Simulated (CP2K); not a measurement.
# C3H6O (acetone) at BLYP-D3(BJ)/DZVP-MOLOPT-SR-GTH (core potential)

What is the vertical ionisation energy of C3H6O (acetone) at BLYP-D3(BJ)/DZVP-MOLOPT-SR-GTH (core potential)? 

Program for the calculation: CP2K 2026.2.

**Measured values to compare with.**

From NIST CCCBDB, for the gas: dipole moment 2.88 D.

The runs below are set against these values where they give the same quantity.

### Step 1. The structure to begin with

C3H6O has 10 atoms, charge 0, and is taken as a singlet. As SMILES, `CC(C)=O`. Geometry: relaxed at PBE0-D4/def2-TZVP.

Bond lengths: C1–C2 1.506 Å, C2–C3 1.506 Å, C2–O4 1.206 Å, C1–H5 1.093 Å, C1–H6 1.094 Å, C1–H7 1.088 Å, C3–H8 1.094 Å, C3–H9 1.088 Å, C3–H10 1.093 Å. Some angles: C1–C2–C3 116.4°, C1–C2–O4 121.8°, C3–C2–O4 121.8°, C2–C1–H5 110.6°, C2–C1–H6 109.7°, C2–C1–H7 110.1°, C2–C3–H8 109.7°, C2–C3–H9 110.1°, C2–C3–H10 110.6°, H5–C1–H6 106.8°.

### Step 2. The energy at BLYP-D3(BJ)/DZVP-MOLOPT-SR-GTH (core potential)

qs.inp reads:

```
&GLOBAL
 PROJECT qs
 RUN_TYPE ENERGY
 PRINT_LEVEL MEDIUM
&END GLOBAL

&FORCE_EVAL
 METHOD QS
 &DFT
  BASIS_SET_FILE_NAME BASIS_MOLOPT
  POTENTIAL_FILE_NAME GTH_POTENTIALS
  CHARGE 0
  MULTIPLICITY 1
  &QS
   METHOD GPW
   EPS_DEFAULT 1.0E-10
  &END QS
  &MGRID
   CUTOFF 400
   REL_CUTOFF 50
   NGRIDS 4
  &END MGRID
  &POISSON
   PERIODIC NONE
   POISSON_SOLVER MULTIPOLE
  &END POISSON
  &SCF
   SCF_GUESS ATOMIC
   EPS_SCF 1.0E-06
   MAX_SCF 100
   ADDED_MOS 5
   &DIAGONALIZATION
    ALGORITHM STANDARD
   &END DIAGONALIZATION
   &MIXING
    METHOD DIRECT_P_MIXING
    ALPHA 0.4
   &END MIXING
  &END SCF
  &XC
   &XC_FUNCTIONAL BLYP
   &END XC_FUNCTIONAL
   &VDW_POTENTIAL
    POTENTIAL_TYPE PAIR_POTENTIAL
    &PAIR_POTENTIAL
     TYPE DFTD3(BJ)
     PARAMETER_FILE_NAME dftd3.dat
     REFERENCE_FUNCTIONAL BLYP
     R_CUTOFF 15
    &END PAIR_POTENTIAL
   &END VDW_POTENTIAL
  &END XC
  &PRINT
   &MOMENTS
    PERIODIC F
    REFERENCE COM
    MAX_MOMENT 1
   &END MOMENTS
   &MO ON
    ENERGIES T
    OCCUPATION_NUMBERS T
    NDIGITS 6
    &EACH
     QS_SCF 0
    &END EACH
    ADD_LAST NUMERIC
   &END MO
   &HIRSHFELD OFF
   &END HIRSHFELD
  &END PRINT
 &END DFT
 &SUBSYS
  &CELL
   ABC [angstrom] 10.1 10.2 10.2
   PERIODIC NONE
  &END CELL
  &COORD
   C      4.351800     5.996350     4.410600
   C      5.613300     5.199350     4.615500
   C      5.640400     4.286450     5.813200
   O      6.550300     5.287450     3.862000
   H      3.478000     5.339150     4.404800
   H      4.216800     6.693450     5.243100
   H      4.407500     6.552050     3.476500
   H      4.881400     3.506550     5.699700
   H      6.622000     3.827050     5.911900
   H      5.391400     4.838650     6.723500
  &END COORD
  &KIND C
   BASIS_SET DZVP-MOLOPT-SR-GTH-q4
   POTENTIAL GTH-BLYP-q4
  &END KIND
  &KIND O
   BASIS_SET DZVP-MOLOPT-SR-GTH-q6
   POTENTIAL GTH-BLYP-q6
  &END KIND
  &KIND H
   BASIS_SET DZVP-MOLOPT-SR-GTH-q1
   POTENTIAL GTH-BLYP-q1
  &END KIND
 &END SUBSYS
&END FORCE_EVAL
```

Launch:

```console
$ OMP_NUM_THREADS=1 cp2k.psmp -i qs.inp -o qs.out
```

The log of the run:

```text
CP2K| version string:                                       CP2K version 2026.2
[...]
 GLOBAL| Method name                                                        CP2K
[...]
 GLOBAL| Run type                                                         ENERGY
[...]
 DFT| Spin restricted Kohn-Sham (RKS) calculation                            RKS
 DFT| Multiplicity                                                             1
[...]
 DFT| Charge                                                                   0
[...]
 FUNCTIONAL| BECKE88:
 FUNCTIONAL| LYP:
[...]
 QS| Method:                                                                 GPW
[...]
 QS| Density cutoff [a.u.]:                                                200.0
[...]
 QS| Relative density cutoff [a.u.]:                                        25.0
[...]
                             - Atoms:                                         10
[...]
                             - Spherical basis functions:                     82
[...]
 Number of electrons:                                                         24
[...]
     1 P_Mix/Diag. 0.40E+00    0.9     0.92571491       -35.5719329715 -3.56E+01
[...]
    13 DIIS/Diag.  0.44E-06    1.0     0.00000046       -36.5870532194 -5.74E-11
  *** SCF run converged in    13 steps ***
[...]
  Overlap energy of the core charge distribution:               0.00000224776047
  Self energy of the core charge distribution:                -90.23547922297698
  Core Hamiltonian energy:                                     27.59554456833559
  Hartree energy:                                              36.87724399130683
  Exchange-correlation energy:                                -10.81207405913856
  Dispersion energy:                                           -0.01229074472161
  Total energy:                                               -36.58705321943427
[...]
                     Mulliken Population Analysis
 #  Atom  Element  Kind  Atomic population                           Net charge
       1     C        1          4.254190                             -0.254190
       2     C        1          3.667628                              0.332372
       3     C        1          4.254193                             -0.254193
       4     O        2          6.278497                             -0.278497
       5     H        3          0.925263                              0.074737
       6     H        3          0.923443                              0.076557
       7     H        3          0.924035                              0.075965
       8     H        3          0.923436                              0.076564
       9     H        3          0.924087                              0.075913
      10     H        3          0.925228                              0.074772
 # Total charge                             24.000000                  0.000000
[...]
  Dipole moment [Debye]
    X= -0.2232430E+01 Y= -0.2099827E+00 Z=  0.1797092E+01  Total=      2.8735650
 ENERGY| Total FORCE_EVAL ( QS ) energy [hartree]            -36.587053219434267
[...]
```

Run time: 15 s. Hardware: 1 thread of Arm Neoverse V1, shared host; peak memory 0.83 GiB.

### Step 3. The doublet cation

molecule.xyz reads:

```xyz
10

C     -0.763500     0.843700    -0.605500
C      0.498000     0.046700    -0.400600
C      0.525100    -0.866200     0.797100
O      1.435000     0.134800    -1.154100
H     -1.637300     0.186500    -0.611300
H     -0.898500     1.540800     0.227000
H     -0.707800     1.399400    -1.539600
H     -0.233900    -1.646100     0.683600
H      1.506700    -1.325600     0.895800
H      0.276100    -0.314000     1.707400
```

mol.inp reads:

```
&GLOBAL
  PROJECT mol
  RUN_TYPE ENERGY
  PRINT_LEVEL MEDIUM
&END

&FORCE_EVAL
  METHOD QS
  &DFT
    BASIS_SET_FILE_NAME BASIS_MOLOPT
    POTENTIAL_FILE_NAME GTH_POTENTIALS
    CHARGE 1
    MULTIPLICITY 2
    LSD T
    &QS
      METHOD GPW
      EPS_DEFAULT 1.0E-10
    &END
    &MGRID
      CUTOFF 400
      REL_CUTOFF 50
      NGRIDS 4
    &END
    &POISSON
      PERIODIC NONE
      POISSON_SOLVER MULTIPOLE
    &END
    &SCF
      SCF_GUESS ATOMIC
      EPS_SCF 1.0E-06
      MAX_SCF 40
      &OT ON
        MINIMIZER DIIS
        PRECONDITIONER FULL_ALL
      &END
      &OUTER_SCF
        EPS_SCF 1.0E-06
        MAX_SCF 8
      &END
    &END
    &XC
      &XC_FUNCTIONAL BLYP
      &END
      &VDW_POTENTIAL
        POTENTIAL_TYPE PAIR_POTENTIAL
        &PAIR_POTENTIAL
          TYPE DFTD3(BJ)
          PARAMETER_FILE_NAME dftd3.dat
          REFERENCE_FUNCTIONAL BLYP
          R_CUTOFF 15
        &END
      &END
    &END
    &PRINT
      &MOMENTS
        PERIODIC F
        REFERENCE COM
        MAX_MOMENT 1
      &END
      &MO_CUBES
        NLUMO 5
        NHOMO -1
        WRITE_CUBE F
      &END
      &HIRSHFELD OFF
      &END
    &END
  &END
  &SUBSYS
    &CELL
      ABC [angstrom] 10.1 10.2 10.2
      PERIODIC NONE
    &END
    &TOPOLOGY
      COORD_FILE_NAME molecule.xyz
      COORD_FILE_FORMAT XYZ
      &CENTER_COORDINATES
      &END
    &END
    &KIND C
      BASIS_SET DZVP-MOLOPT-SR-GTH-q4
      POTENTIAL GTH-BLYP-q4
    &END
    &KIND O
      BASIS_SET DZVP-MOLOPT-SR-GTH-q6
      POTENTIAL GTH-BLYP-q6
    &END
    &KIND H
      BASIS_SET DZVP-MOLOPT-SR-GTH-q1
      POTENTIAL GTH-BLYP-q1
    &END
  &END
&END
```

Launch:

```console
$ OMP_NUM_THREADS=1 cp2k.psmp mol.inp > mol.out
```

The log of the run:

```text
CP2K| version string:                                       CP2K version 2026.2
[...]
 GLOBAL| Method name                                                        CP2K
[...]
 GLOBAL| Run type                                                         ENERGY
[...]
 DFT| Spin unrestricted (spin-polarized) Kohn-Sham calculation               UKS
 DFT| Multiplicity                                                             2
[...]
 DFT| Charge                                                                   1
[...]
 FUNCTIONAL| BECKE88:
 FUNCTIONAL| LYP:
[...]
 QS| Method:                                                                 GPW
[...]
 QS| Density cutoff [a.u.]:                                                200.0
[...]
 QS| Relative density cutoff [a.u.]:                                        25.0
[...]
                             - Atoms:                                         10
[...]
                             - Spherical basis functions:                     82
[...]
 Number of electrons:                                                         12
[...]
     1 OT DIIS     0.15E+00    1.9     0.10827144       -33.1993768728 -3.32E+01
[...]
    37 OT DIIS     0.15E+00    2.3     0.00000096       -36.2464621356 -1.19E-09
  *** SCF run converged in    37 steps ***
[...]
  Overlap energy of the core charge distribution:               0.00000224776047
  Self energy of the core charge distribution:                -90.23547922297698
  Core Hamiltonian energy:                                     27.10415216514529
  Hartree energy:                                              37.33665639206501
  Exchange-correlation energy:                                -10.43950297282927
  Dispersion energy:                                           -0.01229074472161
  Total energy:                                               -36.24646213555710
[...]
                     Mulliken Population Analysis
 #  Atom  Element  Kind  Atomic population (alpha,beta) Net charge  Spin moment
       1     C        1         2.125260     1.984797    -0.110057     0.140462
       2     C        1         1.792086     1.805187     0.402727    -0.013101
       3     C        1         2.125324     1.984629    -0.109953     0.140695
       4     O        2         3.302022     2.576982     0.120996     0.725040
       5     H        3         0.442206     0.438474     0.119320     0.003731
       6     H        3         0.440599     0.437745     0.121656     0.002854
       7     H        3         0.444852     0.448021     0.107127    -0.003169
       8     H        3         0.440625     0.437731     0.121643     0.002894
       9     H        3         0.444832     0.448048     0.107120    -0.003216
      10     H        3         0.442194     0.438384     0.119422     0.003810
 # Total charge and spin       12.000000    11.000000     1.000000     1.000000
[...]
  Dipole moment [Debye]
    X= -0.1994007E+01 Y= -0.1884833E+00 Z=  0.1604532E+01  Total=      2.5663424
[...]
 WARNING : did not converge in ot_eigensolver
 number of iterations          299  exceeded maximum
 current gradient / target gradient   3.3491881370578681E-005  /    1.0000000000000001E-005
[...]
 HOMO - LUMO gap [eV] :    2.556123
 ENERGY| Total FORCE_EVAL ( QS ) energy [hartree]            -36.246462135557096
[...]
```

Run time: 81 s. Hardware: 1 thread of Arm Neoverse V1, shared host; peak memory 1.1 GiB.

### Step 4. Results

Level: BLYP-D3(BJ)/DZVP-MOLOPT-SR-GTH (core potential).

| quantity | value |
| --- | --- |
| singlet C3H6O: total energy | -36.58705 Eh |
| singlet C3H6O: dipole moment | 2.87 D |
| singlet C3H6O: HOMO energy | -5.42 eV |
| singlet C3H6O: LUMO energy | -1.15 eV |
| singlet C3H6O: HOMO–LUMO gap | 4.27 eV |
| singlet C3H6O: dispersion energy | -32.27 kJ/mol |
| doublet cation: total energy | -36.24646 Eh |
| doublet cation: HOMO energy (highest over α and β) | -14.96 eV |
| doublet cation: LUMO energy (lowest over α and β) | -12.99 eV |
| doublet cation: dispersion energy | -32.27 kJ/mol |
| doublet cation: ⟨S²⟩ | 0.754 |
| vertical ionisation energy (to the doublet cation) | 9.268 eV |

What this shows: Removing an electron at fixed nuclei costs 9.27 eV (214 kcal/mol). The negative HOMO energy of the first species, 5.42 eV, lies 3.84 eV below that difference. At BLYP-D3(BJ)/DZVP-MOLOPT-SR-GTH: The measured dipole moment is 2.88 D (NIST CCCBDB); the computed value is within 0.01 D.
